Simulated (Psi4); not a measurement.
# TPSSh/def2-TZVPP run of H2CO (SMILES C=O)

Aim: the energy change on altering one bond length of H2CO at TPSSh/def2-TZVPP, from 2 runs. 

The results are computed with Psi4 1.11.

**Experimental background.**

From NIST CCCBDB, for the gas: dipole moment 2.33 D.

The runs below are set against these values where they give the same quantity.

## 1. The system as given

H2CO: 4 atoms, total charge 0, spin state singlet. As SMILES, `C=O`. The shape is that of a PBE0-D4/def2-TZVP optimisation.

Bond lengths: C1–O2 1.195 Å, C1–H3 1.109 Å, C1–H4 1.109 Å. Angles: O2–C1–H3 122.0°, O2–C1–H4 122.0°, H3–C1–H4 116.0°.

## 2. Energy and forces at TPSSh/def2-TZVPP

The input, ch2o.py:

```python
import psi4

psi4.set_memory(1600000000)
psi4.set_num_threads(1)
psi4.core.set_output_file('ch2o.out', False)

mol = psi4.geometry("""
C     -0.00529123    -0.00415740    -0.00623610
O      1.30769048     1.02876690     1.51423754
H     -1.02952279     1.05767971    -1.49382850
H     -0.27268748    -2.08228922    -0.01417295
units bohr
symmetry c1
no_reorient
no_com
""")

psi4.set_options({
    'basis': 'def2-TZVPP',
    'puream': True,
    'e_convergence': 1e-09,
    'd_convergence': 1e-08,
    'scf_type': 'pk',
    'dft_radial_points': 99,
    'dft_spherical_points': 590,
})

E, wfn = psi4.gradient("tpssh", return_wfn=True)
psi4.oeprop(wfn, "LOWDIN_CHARGES", "QUADRUPOLE", "MAYER_INDICES", title="TPSSH")
print('gradient / Eh bohr^-1')
print(E.np.round(6))
print(f'energy = {wfn.energy():.10f} Eh')
```

Started as:

```sh
python ch2o.py
```

ch2o.out:

```text
[...]
  Running in c1 symmetry.
[...]
  Nuclear repulsion =   31.458073210444926
[...]
  Multiplicity = 1
[...]
  Nalpha       = 8
  Nbeta        = 8
[...]
    Number of basis functions: 90
[...]
   @RKS iter   1:  -114.42338723998378   -3.33909e-01   6.30831e-03 DIIS/ADIIS
[...]
   @RKS iter   9:  -114.55325180501096   -9.09495e-12   4.11687e-09 DIIS
[...]
    Orbital Energies [Eh]
    ---------------------
    Doubly Occupied:
       1A    -19.071505     2A    -10.210489     3A     -1.045143
       4A     -0.621141     5A     -0.482337     6A     -0.435112
       7A     -0.392040     8A     -0.255945
[...]
  @RKS Final Energy:  -114.55325180501096
   => Energetics <=
    Nuclear Repulsion Energy =             31.4580732104449261
    One-Electron Energy =                -217.8677309360049890
    Two-Electron Energy =                  85.1775356153732304
    DFT Exchange-Correlation Energy =     -13.3211296948241174
    Empirical Dispersion Energy =           0.0000000000000000
    VV10 Nonlocal Energy =                  0.0000000000000000
    Total Energy =                       -114.5532518050109587
[...]
  -Total Gradient:
     Atom            X                  Y                   Z
    ------   -----------------  -----------------  -----------------
       1        0.006697394430     0.005317503383     0.007736826158
       2       -0.006761285836    -0.005324001651    -0.007825325053
       3       -0.000038976078     0.000326518278    -0.000099096003
       4        0.000102931240    -0.000319970373     0.000187667204
[...]
 Multipole Moments:
 ------------------------------------------------------------------------------------
     Multipole            Electronic (a.u.)      Nuclear  (a.u.)        Total (a.u.)
 ------------------------------------------------------------------------------------
 L = 1.  Multiply by 2.5417464519 to convert [e a0] to [Debye]
 Dipole X            :         -9.6414392            9.1275662           -0.5138730
 Dipole Y            :         -7.5847931            7.1805813           -0.4042118
 Dipole Z            :        -11.1635563           10.5684823           -0.5950740
 Magnitude           :                                                    0.8840621
 L = 2.  Multiply by 1.3450342976 to convert [e a0^2] to [Debye ang]
 Quadrupole XX       :        -24.1628784           14.8148788           -9.3479997
 Quadrupole XY       :        -10.8232267           10.2415103           -0.5817165
[...]
```

The script printed:

```text
gradient / Eh bohr^-1
[[ 6.697e-03  5.318e-03  7.737e-03]
 [-6.761e-03 -5.324e-03 -7.825e-03]
 [-3.900e-05  3.270e-04 -9.900e-05]
 [ 1.030e-04 -3.200e-04  1.880e-04]]
energy = -114.5532518050 Eh
```

Wall time 23 s (1 thread of AMD EPYC 9B14 (Zen 4), shared host); peak memory 0.8 GiB.

## 3. The distorted shape: a single-point energy at TPSSh/def2-TZVPP

The input, input.json:

```json
{
  "schema_name": "qcschema_input",
  "schema_version": 1,
  "molecule": {
    "schema_name": "qcschema_molecule",
    "schema_version": 2,
    "symbols": ["C", "O", "H", "H"],
    "geometry": [0.30198768, -0.32271987, 0.44005674, 1.61496939, 0.71020443, 1.96053038, -1.02952279, 1.05767971, -1.4938285, 0.03459144, -2.40085169, 0.43211989],
    "molecular_charge": 0,
    "molecular_multiplicity": 1,
    "fix_symmetry": "c1"
  },
  "driver": "energy",
  "model": {
    "method": "tpssh",
    "basis": "def2-TZVPP"
  },
  "keywords": {
    "reference": "rks",
    "puream": true,
    "e_convergence": 1e-09,
    "d_convergence": 1e-08,
    "scf_type": "pk",
    "dft_radial_points": 99,
    "dft_spherical_points": 590,
    "scf_properties": ["MAYER_INDICES", "QUADRUPOLE", "LOWDIN_CHARGES"]
  }
}
```

Started as:

```sh
psi4 --qcschema input.json -n 1 --memory 1600MB
```

stdout:

```text
[...]
  Running in c1 symmetry.
[...]
  Nuclear repulsion =   30.492683606738275
[...]
  Multiplicity = 1
[...]
  Nalpha       = 8
  Nbeta        = 8
[...]
    Number of basis functions: 90
[...]
   @RKS iter   1:  -114.37850398386958   -3.64467e-01   6.53953e-03 DIIS/ADIIS
[...]
   @RKS iter  10:  -114.52092682798450   -5.25802e-12   4.52509e-09 DIIS
[...]
    Orbital Energies [Eh]
    ---------------------
    Doubly Occupied:
       1A    -19.088017     2A    -10.238404     3A     -1.056712
       4A     -0.602775     5A     -0.463768     6A     -0.432049
       7A     -0.401393     8A     -0.260001
[...]
  @RKS Final Energy:  -114.52092682798450
   => Energetics <=
    Nuclear Repulsion Energy =             30.4926836067382752
    One-Electron Energy =                -215.8741390552307564
    Two-Electron Energy =                  84.0917946049861911
    DFT Exchange-Correlation Energy =     -13.2312659844782008
    Empirical Dispersion Energy =           0.0000000000000000
    VV10 Nonlocal Energy =                  0.0000000000000000
    Total Energy =                       -114.5209268279844963
[...]
 Multipole Moments:
 ------------------------------------------------------------------------------------
     Multipole            Electronic (a.u.)      Nuclear  (a.u.)        Total (a.u.)
 ------------------------------------------------------------------------------------
 L = 1.  Multiply by 2.5417464519 to convert [e a0] to [Debye]
 Dipole X            :          1.0465887           -1.4325391           -0.3859504
 Dipole Y            :          0.3509892           -0.8678181           -0.5168288
 Dipole Z            :          1.2881759           -1.7006765           -0.4125007
 Magnitude           :                                                    0.7656543
 L = 2.  Multiply by 1.3450342976 to convert [e a0^2] to [Debye ang]
 Quadrupole XX       :        -19.8946034           10.8079191           -9.0866842
 Quadrupole XY       :         -5.3374512            5.4343140            0.0968629
[...]
```

The result, in JSON:

```text
{
 "driver": "energy",
 "model": {
  "method": "tpssh",
  "basis": "def2-TZVPP"
 },
 "success": true,
 "return_result": -114.5209268279845,
 "properties": {
  "calcinfo_nbasis": 90,
  "calcinfo_nmo": 90,
  "calcinfo_nalpha": 8,
  "calcinfo_nbeta": 8,
  "calcinfo_natom": 4,
  "nuclear_repulsion_energy": 30.492683606738275,
  "return_energy": -114.5209268279845,
  "scf_one_electron_energy": -215.87413905523076,
  "scf_two_electron_energy": 84.09179460498619,
  "scf_xc_energy": -13.2312659844782,
  "scf_dipole_moment": [-0.38595037045341396, -0.516828838722131, -0.41250066095630045],
  "scf_total_energy": -114.5209268279845,
  "scf_iterations": 10
 }
}
```

It took 21 s on 1 thread of AMD EPYC 9B14 (Zen 4), shared host; peak memory 0.79 GiB.

## 4. Results

At TPSSh/def2-TZVPP:

| quantity | value |
| --- | --- |
| first shape: total energy | -114.55325 Eh |
| first shape: dipole moment | 2.25 D |
| first shape: HOMO energy | -6.96 eV |
| first shape: LUMO energy | -1.80 eV |
| first shape: HOMO–LUMO gap | 5.17 eV |
| first shape: largest force on an atom | 0.598 eV/Å |
| distorted shape: total energy | -114.52093 Eh |
| distorted shape: dipole moment | 1.95 D |
| distorted shape: HOMO energy | -7.07 eV |
| distorted shape: LUMO energy | -1.91 eV |
| distorted shape: HOMO–LUMO gap | 5.17 eV |
| energy change with the C1–H3 bond stretched from 1.109 to 1.441 Å | 0.880 eV |

What this shows: With the C1–H3 bond stretched from 1.109 to 1.441 Å the energy rises by 0.88 eV (20.3 kcal/mol). The first shape isn't relaxed at this level, so the change isn't measured from a minimum. The largest force (first shape) is 0.60 eV/Å: the shape isn't a stationary point for this species at this level. The measured dipole moment is 2.33 D (NIST CCCBDB); the computed value is 0.08 D (4 %) too low.
